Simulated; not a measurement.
# Property card for KTaO$_{3}$

KTaO$_{3}$:
```cif
data_KO3Ta
_chemical_formula_sum 'K1 Ta1 O3'
_space_group_name_H-M_alt 'Pm-3m'
_space_group_IT_number 221
_space_group_name_Hall '-P 4 2 3'
_cell_length_a 3.99013
_cell_length_b 3.99013
_cell_length_c 3.99013
_cell_angle_alpha 90.000
_cell_angle_beta 90.000
_cell_angle_gamma 90.000
loop_
_atom_site_label
_atom_site_type_symbol
_atom_site_symmetry_multiplicity
_atom_site_Wyckoff_symbol
_atom_site_fract_x
_atom_site_fract_y
_atom_site_fract_z
_atom_site_occupancy
K1 K 1 a 0.00000 0.00000 0.00000 1
Ta1 Ta 1 b 0.50000 0.50000 0.50000 1
O1 O 3 c 0.00000 0.50000 0.50000 1
```

Space group Pm-3m (No. 221), cubic perovskite; conventional cell a = b = c = 3.9901 Å, α = β = γ = 90.00°.

Method: the unnamed program at the r²SCAN level (PAW). Structure relaxed to zero pressure with the same functional. Other levels are named where they apply.

### Cell and energy

- Volume per atom: 12.71 Å³
- Density: 7.01 g/cm³
- Formation energy from the elements (no fitted shifts): -2.90 eV/atom

### Electronic structure

Band gap: 2.63 eV (indirect)
Valence-band maximum: at R
Conduction-band minimum: at Γ
Smallest direct gap on the standard path: 3.27 eV
Electron effective mass, band 1 of 3 at the edge: 6.6 along [100], 0.62 along [110], 0.47 along [111] (mₑ)
Electron effective mass, band 2 of 3 at the edge: 0.28 along [100], 0.49 along [110], 0.39 along [111] (mₑ)
Electron effective mass, band 3 of 3 at the edge: 0.28 along [100], 0.28 along [110], 0.39 along [111] (mₑ)
Electron effective mass with spin–orbit coupling, band 1 of 2 at the edge: 0.78 along [100], 0.54 along [110], 0.44 along [111] (mₑ)
Electron effective mass with spin–orbit coupling, band 2 of 2 at the edge: 0.28 along [100], 0.33 along [110], 0.38 along [111] (mₑ)
HSE06 gap on the r²SCAN cell: 3.57 eV
Gap with spin–orbit coupling: 2.48 eV

### Mechanics

* **Bulk modulus (Birch–Murnaghan fit)**: 209 GPa
* **Pressure derivative B′**: 4.4
* **Elastic constants (relaxed ions, GPa)**: C11 = 462, C12 = 82.8, C44 = 108
* **Mechanical stability**: stable (all eigenvalues of C positive)
* **Hill bulk and shear moduli**: 209 and 135 GPa
* **Young's modulus**: 334 GPa
* **Poisson's ratio**: 0.23
* **Debye temperature from the elastic constants**: 621 K

### Dielectric response

* **Electronic dielectric constant ε∞ (DFPT)**: 4.91
* **Born charges (a third of the trace)**: K +1.13, Ta +8.56, O -3.23 e

### Phonons

Highest zone-centre frequency (without LO–TO term): 531 cm⁻¹
Zone-centre stability: unstable, softest mode 26i cm⁻¹
Dynamical stability on the path: unstable, down to 38i cm⁻¹

### Charges

- Bader charges = K +0.84, Ta +3.04, O -1.29 e

Measured values beside these (the calculation is for a static lattice, so differences also hold thermal and zero-point effects unless the basis says static lattice):

| quantity | measured | r²SCAN | basis and source |
|---|---|---|---|
| gap (eV) | 3.64 | 2.63 (2.48 with spin–orbit coupling); HSE06 3.57 | indirect; temperature not stated; as given in Burak Himmetoglu, Anderson Janotti, Journal of Physics Condensed Matter (2016), arXiv:1601.06205 |
| B₀ (GPa) | 220 | 209 | temperature not stated; as given in S. Tinte, M. G. Stachiotti, C. O. Rodriguez et al., Physical review. B, Condensed matter (1998), arXiv:cond-mat/9809379 |
| ε∞ | 4.59 | 4.91 | room temperature; 300 K; as given in Yoshimasa Fujii, Tunetaro Sakudo, Journal of the Physical Society of Japan (1976), doi:10.1143/jpsj.41.888 |
| C11 (GPa) | 431 | 462 | temperature not stated; as given in arXiv:2111.11352 |
| C12 (GPa) | 103 | 82.8 | temperature not stated; as given in arXiv:2111.11352 |
| C44 (GPa) | 109 | 108 | temperature not stated; as given in arXiv:2111.11352 |

Symmetry was held in the r²SCAN relaxation. No spin polarisation was allowed. The references are the lowest solids computed at this level, not always the standard phases (solids in place of the gases). Scalar-relativistic: spin–orbit coupling is off unless named, which matters more the heavier the elements.

Potentials: the later of the program's two PAW sets.
